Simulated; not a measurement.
# SiNH₂ (quartet): correlated methods under varied settings at a displaced geometry (v1)

What do other methods and options give for SiNH₂ (quartet) at this geometry, and how long do they take?

Program: an electronic-structure code, Gaussian basis. Level of theory: the settings change from run to run. These are calculated values, not measurements.

20 further runs of the same task are left out: 2 for a known fault of the program, 6 that didn't finish, 12 set aside as unsound or not needed. Runs told in other sessions of the task aren't counted.

**1. What is computed**

The geometry is a PBE0/def2-TZVP stationary point (not a proven minimum) with its atoms shifted at random (size 0.040 Å).

4 atoms, charge 0, spin multiplicity 4.

Atoms are counted from 1 here; the program's logs count them from 0.

Bond lengths: Si1–N2 1.737 Å, N2–H3 0.979 Å, N2–H4 1.009 Å. Angles: Si1–N2–H3 126.3°, Si1–N2–H4 122.0°, H3–N2–H4 111.8°.

Coordinates:

```xyz
4

Si    0.0005    0.0046    0.6565
N    -0.0004   -0.0116   -1.0807
H     0.0476   -0.8051   -1.6524
H    -0.0552    0.8377   -1.6226
```

**2. HF (UHF)/cc-pVDZ**

File in.yaml:

```yaml
crystal:
  periodic: [false, false, false]
  atoms:
    - {symbol: Si, position_ang: [0.000459, 0.004589, 0.656485]}
    - {symbol: N, position_ang: [-0.000374, -0.011554, -1.080671]}
    - {symbol: H, position_ang: [0.047590, -0.805050, -1.652435]}
    - {symbol: H, position_ang: [-0.055187, 0.837748, -1.622633]}
basis:
  gaussian: {orbitals: cc-pVDZ}
magnetization: {spin_polarized: true, initial_magnetization: 3}
hamiltonian: {xc: hf}
scf: {lower_state_search: full}
output: {forces: true, orbitals: {seedname: orbitals}}
```

Run with:

```
$ dft run in.yaml --threads 1 --pin off --events-out ev --progress --plain --max-ram 2393MiB
```

The program printed:

```text
Functional definition: HF
  name "HF"
  cite "Fock, Z. Phys. 61, 126 (1930) doi:10.1007/BF01340294"
  parent pbe
  exchange = exact_x
  correlation = 0
406 factors; integrals over basis functions are off by at most 1.4e-3 eV
mean field evaluation 1: about -9370.2358 eV, gradient 1.7e1 eV
mean field evaluation 2: about -9370.2381 eV, gradient 1.7e1 eV
mean field evaluation 4: about -9372.1243 eV, gradient 3.0e0 eV
mean field evaluation 8: about -9372.2934 eV, gradient 2.0e-1 eV
mean field evaluation 16: about -9371.2771 eV, gradient 3.9e-1 eV
mean field evaluation 32: about -9353.6049 eV, gradient 6.2e1 eV
mean field evaluation 64: about -9371.8914 eV, gradient 5.9e0 eV
mean field -9372.29422214 eV, -344.4254598944 hartree, gradient 1.8e-5 eV, S^2 3.753890; 3 other end points of the search recorded, 0 dependent functions left out
the calculation of the forces begins
reference -9372.29422214 eV, -344.4254598944 hartree; 13, 10 occupied and 29, 32 virtual orbitals, 406 factors
Total energy: -9372.29422214 eV, -344.4254598944 hartree
Atom 0 at     0.000459     0.004589     0.656485 Å, force     0.004663    -0.084961     0.050468 eV/Å
Atom 1 at    -0.000374    -0.011554    -1.080671 Å, force    -0.088144     1.451049    -0.098847 eV/Å
Atom 2 at     0.047590    -0.805050    -1.652435 Å, force     0.064749    -1.072246    -0.354778 eV/Å
Atom 3 at    -0.055187     0.837748    -1.622633 Å, force     0.018732    -0.293842     0.403158 eV/Å
Dipole moment:    -0.001536     0.011992    -0.169519 e Å
```

Run time: 0.54 s. Hardware: 1 thread of Arm Neoverse V2, shared host.

From the report: ⟨S²⟩ of the determinant 3.754 (pure quartet: 3.75).

**3. CCSD on ROHF/cc-pVDZ**

Changes to in.yaml since step 2:

```diff
@@ -9,5 +9,4 @@
   gaussian: {orbitals: cc-pVDZ}
-magnetization: {spin_polarized: true, initial_magnetization: 3}
-hamiltonian: {xc: hf}
-scf: {lower_state_search: full}
-output: {forces: true, orbitals: {seedname: orbitals}}
+magnetization: {spin_polarized: false, initial_magnetization: 3}
+correlation: {method: ccsd, electrons: outside_noble_gas}
+scf: {lower_state_search: off}
```

Launched as before.

The program printed (excerpt; [...] marks lines left out):

```text
Functional definition: HF
  name "HF"
  cite "Fock, Z. Phys. 61, 126 (1930) doi:10.1007/BF01340294"
  parent pbe
[...]
406 factors; integrals over basis functions are off by at most 1.4e-3 eV
[...]
mean field -9372.25627300 eV, -344.4240652893 hartree, gradient 1.7e-6 eV, S^2 3.750000; 0 other end points of the search recorded, 0 dependent functions left out
6 core orbitals not correlated: weight in the atoms' cores, before any rotation towards them, 1.000 or more for the frozen orbitals, at most 0.000 for the correlated occupied ones
reference -9372.25627300 eV, -344.4240652893 hartree; 7, 4 occupied and 29, 32 virtual orbitals, 406 factors
second order -5.76237740 eV of doubles, -0.02220025 eV of singles
cycle   1  -6.09208888 eV  change   -3.1e-1 eV  update   5.9e-2
[...]
cycle  10  -6.32037887 eV  change   -5.5e-6 eV  update   1.3e-5
Total energy: -9378.57665187 eV, -344.6563349286 hartree
Checks for a lower state left out: stability, starts, cluster_reference, orbital_swaps, neighbouring_geometries, increment
```

It took 0.45 s on 1 thread of Arm Neoverse V2, shared host.

From the report: correlation -6.3204 eV; T1 0.021; largest double amplitude 0.05.

**4. CCSD(T) on UHF/def2-mTZVP**

Changes to in.yaml since step 3:

```diff
@@ -8,5 +8,5 @@
 basis:
-  gaussian: {orbitals: cc-pVDZ}
-magnetization: {spin_polarized: false, initial_magnetization: 3}
-correlation: {method: ccsd, electrons: outside_noble_gas}
+  gaussian: {orbitals: def2-mTZVP, point_charges: [{charge: 1.00, position_ang: [4.194, 0.566, 0.499]}]}
+magnetization: {spin_polarized: true, initial_magnetization: 3}
+correlation: {method: ccsd_t, electrons: all}
 scf: {lower_state_search: off}
```

Launched as before.

The program printed (excerpt; [...] marks lines left out):

```text
Functional definition: HF
  name "HF"
  cite "Fock, Z. Phys. 61, 126 (1930) doi:10.1007/BF01340294"
  parent pbe
[...]
408 factors; integrals over basis functions are off by at most 1.4e-3 eV
[...]
mean field -9373.07299580 eV, -344.4540792985 hartree, gradient 3.4e-6 eV, S^2 3.755155; 0 other end points of the search recorded, 0 dependent functions left out
reference -9373.07299580 eV, -344.4540792985 hartree; 13, 10 occupied and 34, 37 virtual orbitals, 408 factors
second order -7.08876873 eV of doubles, -0.00000000 eV of singles
cycle   1  -7.32244898 eV  change   -2.3e-1 eV  update   5.7e-2
[...]
cycle  12  -7.55633650 eV  change    1.4e-5 eV  update   1.2e-5
perturbative correction -0.19844762 eV, -0.0072928157 hartree
Total energy: -9380.82777993 eV, -344.7390623589 hartree
Checks for a lower state left out: stability, starts, cluster_reference, orbital_swaps, neighbouring_geometries, increment
```

Wall time 2.9 s (1 thread of Arm Neoverse V2, shared host).

From the report: ⟨S²⟩ of the determinant 3.755 (pure quartet: 3.75); correlation -7.7548 eV; T1 0.012; largest double amplitude 0.04.

**5. HF (UHF)/6-31G**

File in.yaml:

```yaml
crystal:
  periodic: [false, false, false]
  atoms:
    - {symbol: Si, position_ang: [0.000459, 0.004589, 0.656485]}
    - {symbol: N, position_ang: [-0.000374, -0.011554, -1.080671]}
    - {symbol: H, position_ang: [0.047590, -0.805050, -1.652435]}
    - {symbol: H, position_ang: [-0.055187, 0.837748, -1.622633]}
basis:
  gaussian: {orbitals: 6-31G, point_charges: [{charge: 1.00, position_ang: [3.231, 0.141, -0.436]}]}
magnetization: {spin_polarized: true, initial_magnetization: 3}
hamiltonian: {xc: hf}
accuracy: high
output: {forces: true, orbitals: {seedname: orbitals}}
```

Launched as before.

The program printed (excerpt; [...] marks lines left out):

```text
Functional definition: HF
  name "HF"
  cite "Fock, Z. Phys. 61, 126 (1930) doi:10.1007/BF01340294"
  parent pbe
[...]
603 factors; integrals over basis functions are off by at most 3.4e-9 eV
[...]
mean field -9371.31310996 eV, -344.3894046868 hartree, gradient 1.9e-8 eV, S^2 3.755251; 0 other end points of the search recorded, 0 dependent functions left out
[...]
reference -9371.31310996 eV, -344.3894046868 hartree; 13, 10 occupied and 13, 16 virtual orbitals, 603 factors
Total energy: -9371.31310996 eV, -344.3894046868 hartree
Atom 0 at     0.000459     0.004589     0.656485 Å, force     0.099302    -0.095475     1.031372 eV/Å
Atom 1 at    -0.000374    -0.011554    -1.080671 Å, force     1.100525     1.528802    -1.477289 eV/Å
Atom 2 at     0.047590    -0.805050    -1.652435 Å, force    -0.342937    -0.968166    -0.166372 eV/Å
Atom 3 at    -0.055187     0.837748    -1.622633 Å, force    -0.343256    -0.442295     0.531901 eV/Å
Dipole moment:    -0.248641     0.005457    -0.038351 e Å
```

Wall time 0.45 s (1 thread of Arm Neoverse V2, shared host).

From the report: ⟨S²⟩ of the determinant 3.755 (pure quartet: 3.75).

**6. CCSD on UHF/6-31G***

File in.yaml:

```yaml
crystal:
  periodic: [false, false, false]
  atoms:
    - {symbol: Si, position_ang: [0.000459, 0.004589, 0.656485]}
    - {symbol: N, position_ang: [-0.000374, -0.011554, -1.080671]}
    - {symbol: H, position_ang: [0.047590, -0.805050, -1.652435]}
    - {symbol: H, position_ang: [-0.055187, 0.837748, -1.622633]}
basis:
  gaussian: {orbitals: "6-31G*"}
magnetization: {spin_polarized: true, initial_magnetization: 3}
hamiltonian: {pseudopotentials: {relativity: scalar}}
correlation: {method: ccsd, electrons: all}
scf: {omitted_lower_state_checks: [cluster_reference]}
```

The command is unchanged.

The program printed (excerpt; [...] marks lines left out):

```text
Functional definition: HF
  name "HF"
  cite "Fock, Z. Phys. 61, 126 (1930) doi:10.1007/BF01340294"
  parent pbe
[...]
366 factors; integrals over basis functions are off by at most 1.5e-3 eV
[...]
mean field -9387.19130569 eV, -344.9729176172 hartree, gradient 8.8e-6 eV, S^2 3.753728; 2 other end points of the search recorded, 0 dependent functions left out
reference -9387.19130569 eV, -344.9729176172 hartree; 13, 10 occupied and 25, 28 virtual orbitals, 366 factors
second order -5.76644889 eV of doubles, -0.00000000 eV of singles
cycle   1  -6.03462148 eV  change   -2.7e-1 eV  update   5.6e-2
[...]
cycle   9  -6.24746967 eV  change    8.6e-7 eV  update   2.0e-5
Total energy: -9393.43877536 eV, -345.2025078930 hartree
Relativity: scalar
Checks for a lower state left out: cluster_reference
```

It took 0.93 s on 1 thread of Arm Neoverse V2, shared host.

From the report: ⟨S²⟩ of the determinant 3.754 (pure quartet: 3.75); correlation -6.2475 eV; T1 0.011; largest double amplitude 0.04.

**7. CCSD(T) on ROHF/6-31++G****

File in.yaml:

```yaml
crystal:
  periodic: [false, false, false]
  atoms:
    - {symbol: Si, position_ang: [0.000459, 0.004589, 0.656485]}
    - {symbol: N, position_ang: [-0.000374, -0.011554, -1.080671]}
    - {symbol: H, position_ang: [0.047590, -0.805050, -1.652435]}
    - {symbol: H, position_ang: [-0.055187, 0.837748, -1.622633]}
basis:
  gaussian: {orbitals: "6-31++G**", fitting: {mean_field: def2-universal-jkfit}}
magnetization: {spin_polarized: false, initial_magnetization: 3}
correlation: {method: ccsd_t, electrons: outside_noble_gas}
scf: {lower_state_search: off}
```

The command is unchanged.

The program printed (excerpt; [...] marks lines left out):

```text
Functional definition: HF
  name "HF"
  cite "Fock, Z. Phys. 61, 126 (1930) doi:10.1007/BF01340294"
  parent pbe
[...]
241 factors; integrals over basis functions are off by at most 1.3e-1 eV
[...]
mean field -9372.07832834 eV, -344.4175259438 hartree, gradient 8.6e-7 eV, S^2 3.750000; 0 other end points of the search recorded, 0 dependent functions left out
6 core orbitals not correlated: weight in the atoms' cores, before any rotation towards them, 1.000 or more for the frozen orbitals, at most 0.000 for the correlated occupied ones
reference -9372.07832834 eV, -344.4175259438 hartree; 7, 4 occupied and 41, 44 virtual orbitals, 241 factors
second order -5.82443624 eV of doubles, -0.01960700 eV of singles
cycle   1  -6.10089633 eV  change   -2.6e-1 eV  update   5.8e-2
[...]
cycle  10  -6.31631556 eV  change    9.6e-7 eV  update   1.2e-5
perturbative correction -0.16342066 eV, -0.0060055984 hartree
Total energy: -9378.55806456 eV, -344.6556518577 hartree
Checks for a lower state left out: stability, starts, cluster_reference, orbital_swaps, neighbouring_geometries, increment
```

Wall time 0.84 s (1 thread of Arm Neoverse V2, shared host).

From the report: correlation -6.4797 eV; T1 0.019; largest double amplitude 0.03.

**8. BCCD(T)/cc-pVDZ**

Changes to in.yaml since step 7:

```diff
@@ -8,5 +8,6 @@
 basis:
-  gaussian: {orbitals: "6-31++G**", fitting: {mean_field: def2-universal-jkfit}}
+  gaussian: {orbitals: cc-pVDZ}
 magnetization: {spin_polarized: false, initial_magnetization: 3}
-correlation: {method: ccsd_t, electrons: outside_noble_gas}
-scf: {lower_state_search: off}
+hamiltonian: {xc: {name: PBE}}
+correlation: {method: bccd_t, electrons: valence}
+scf: {lower_state_search: light}
```

Launched as before.

The program printed (excerpt; [...] marks lines left out):

```text
Functional definition: PBE
  name "PBE"
  cite "Perdew, Burke & Ernzerhof, Phys. Rev. Lett. 77, 3865 (1996) doi:10.1103/PhysRevLett.77.3865"
  parent pbe
[...]
406 factors; integrals over basis functions are off by at most 1.4e-3 eV
[...]
mean field -9389.40336648 eV, -345.0542093521 hartree, gradient 2.5e-6 eV, S^2 3.750000; 4 other end points of the search recorded, 0 dependent functions left out
6 core orbitals not correlated: weight in the atoms' cores, before any rotation towards them, 1.000 or more for the frozen orbitals, at most 0.000 for the correlated occupied ones
reference -9371.73578274 eV, -344.4049376249 hartree; 7, 4 occupied and 29, 32 virtual orbitals, 406 factors
second order -6.12545893 eV of doubles, -0.31878637 eV of singles
cycle   1  -6.55702295 eV  change   -1.2e-1 eV  update   5.9e-2
[...]
cycle  13  -6.73956015 eV  change    1.0e-6 eV  update   5.8e-6
perturbative correction -0.16796255 eV, -0.0061725100 hartree
Total energy: -9378.64330544 eV, -344.6587844022 hartree
```

It took 2.7 s on 1 thread of Arm Neoverse V2, shared host.

From the report: correlation -6.9075 eV; largest double amplitude 0.05.

**9. CCSD on UHF/STO-3G**

File in.yaml:

```yaml
crystal:
  periodic: [false, false, false]
  atoms:
    - {symbol: Si, position_ang: [0.000459, 0.004589, 0.656485]}
    - {symbol: N, position_ang: [-0.000374, -0.011554, -1.080671]}
    - {symbol: H, position_ang: [0.047590, -0.805050, -1.652435]}
    - {symbol: H, position_ang: [-0.055187, 0.837748, -1.622633]}
basis:
  gaussian: {orbitals: STO-3G, point_charges: [{charge: -0.50, position_ang: [3.238, 0.964, 0.781]}]}
magnetization: {spin_polarized: true, initial_magnetization: 3}
correlation: {method: ccsd, electrons: outside_noble_gas}
output: {forces: true}
```

Same command.

The program printed (excerpt; [...] marks lines left out):

```text
Functional definition: HF
  name "HF"
  cite "Fock, Z. Phys. 61, 126 (1930) doi:10.1007/BF01340294"
  parent pbe
[...]
186 factors; integrals over basis functions are off by at most 1.9e-5 eV
[...]
mean field -9260.32948015 eV, -340.3108315189 hartree, gradient 1.3e-6 eV, S^2 3.750458; 3 other end points of the search recorded, 0 dependent functions left out
6 core orbitals not correlated: weight in the atoms' cores, before any rotation towards them, 1.000 or more for the frozen orbitals, at most 0.000 for the correlated occupied ones
reference -9260.32948015 eV, -340.3108315189 hartree; 7, 4 occupied and 3, 6 virtual orbitals, 186 factors
second order -1.32925389 eV of doubles, -0.00000000 eV of singles
cycle   1  -1.61350996 eV  change   -2.8e-1 eV  update   4.5e-2
[...]
cycle  13  -1.76880420 eV  change   -1.3e-6 eV  update   1.1e-6
[...]
Total energy: -9262.09828435 eV, -340.3758338743 hartree
Atom 0 at     0.000459     0.004589     0.656485 Å, force     0.156642    -0.074003     0.770603 eV/Å
Atom 1 at    -0.000374    -0.011554    -1.080671 Å, force    -0.387578     1.658195     1.695262 eV/Å
Atom 2 at     0.047590    -0.805050    -1.652435 Å, force     0.225004    -2.820127    -1.772683 eV/Å
Atom 3 at    -0.055187     0.837748    -1.622633 Å, force     0.002048     1.226040    -0.752690 eV/Å
Dipole moment:     0.017244     0.014366     0.224335 e Å
```

It took 0.48 s on 1 thread of Arm Neoverse V2, shared host.

From the report: ⟨S²⟩ of the determinant 3.750 (pure quartet: 3.75); correlation -1.7688 eV; T1 0.012; largest double amplitude 0.05.

**10. MP2 on UHF/6-31++G****

Changes to in.yaml since step 9:

```diff
@@ -8,5 +8,5 @@
 basis:
-  gaussian: {orbitals: STO-3G, point_charges: [{charge: -0.50, position_ang: [3.238, 0.964, 0.781]}]}
+  gaussian: {orbitals: "6-31++G**"}
 magnetization: {spin_polarized: true, initial_magnetization: 3}
-correlation: {method: ccsd, electrons: outside_noble_gas}
+correlation: {method: mp2, electrons: valence}
 output: {forces: true}
```

Same command.

The program printed (excerpt; [...] marks lines left out):

```text
Functional definition: HF
  name "HF"
  cite "Fock, Z. Phys. 61, 126 (1930) doi:10.1007/BF01340294"
  parent pbe
[...]
479 factors; integrals over basis functions are off by at most 1.2e-3 eV
[...]
mean field -9372.11255614 eV, -344.4187837920 hartree, gradient 2.8e-6 eV, S^2 3.753902; 4 other end points of the search recorded, 0 dependent functions left out
6 core orbitals not correlated: weight in the atoms' cores, before any rotation towards them, 1.000 or more for the frozen orbitals, at most 0.000 for the correlated occupied ones
reference -9372.11255614 eV, -344.4187837920 hartree; 7, 4 occupied and 41, 44 virtual orbitals, 479 factors
second order -5.81557706 eV of doubles, -0.00000000 eV of singles
[...]
Total energy: -9377.92813320 eV, -344.6325023071 hartree
Atom 0 at     0.000459     0.004589     0.656485 Å, force     0.004811    -0.085760     0.059156 eV/Å
Atom 1 at    -0.000374    -0.011554    -1.080671 Å, force    -0.086210     1.430472     0.231421 eV/Å
Atom 2 at     0.047590    -0.805050    -1.652435 Å, force     0.082552    -1.362585    -0.527298 eV/Å
Atom 3 at    -0.055187     0.837748    -1.622633 Å, force    -0.001153     0.017874     0.236721 eV/Å
Dipole moment:    -0.001621     0.013184    -0.172371 e Å
```

Run time: 0.87 s. Hardware: 1 thread of Arm Neoverse V2, shared host.

From the report: ⟨S²⟩ of the determinant 3.754 (pure quartet: 3.75).

**11. All runs side by side**

Where basis and cores are those of an earlier UCCSDT(Q)/cc-pVDZ run (-9378.7657 eV), and the records show the same count of frozen orbitals and kind of state, the miss against it is given; a blank cell means that this couldn't be shown.

```
                                            level         correlated  functions  energy (eV)  from UCCSDT(Q) (meV)    time
                                 HF (UHF)/cc-pVDZ                            42   -9372.2942                6471.5  0.54 s
                             CCSD on ROHF/cc-pVDZ  outside noble gas         42   -9378.5767                 189.1  0.45 s
CCSD(T) on UHF/def2-mTZVP (beside a point charge)                all         47   -9380.8278                         2.9 s
           HF (UHF)/6-31G (beside a point charge)                            26   -9371.3131                        0.45 s
              CCSD on UHF/6-31G* (relativity set)                all         38   -9393.4388                        0.93 s
                        CCSD(T) on ROHF/6-31++G**  outside noble gas         54   -9378.5581                        0.84 s
                BCCD(T)/cc-pVDZ (on PBE orbitals)            valence         42   -9378.6433                 122.4   2.7 s
       CCSD on UHF/STO-3G (beside a point charge)  outside noble gas         16   -9262.0983                        0.48 s
                             MP2 on UHF/6-31++G**            valence         54   -9377.9281                        0.87 s
```

**12. Results**

| quantity | value |
| --- | --- |
| runs | 9 |
| quickest | CCSD on ROHF/cc-pVDZ, 0.45 s |
| slowest | CCSD(T) on UHF/def2-mTZVP (beside a point charge), 2.9 s |

In words: Total energies in different bases, with other cores or another treatment of relativity can't be set against each other. CCSD(T) on UHF/def2-mTZVP (beside a point charge) took 6 times as long as CCSD on ROHF/cc-pVDZ; the jobs differ in more than the method. Among the correlated runs with a miss given, it spans +122 to +189 meV. Hartree-Fock, CASSCF and CASCI lack dynamic correlation by design. Cores frozen from Kohn-Sham orbitals shift the total energy.
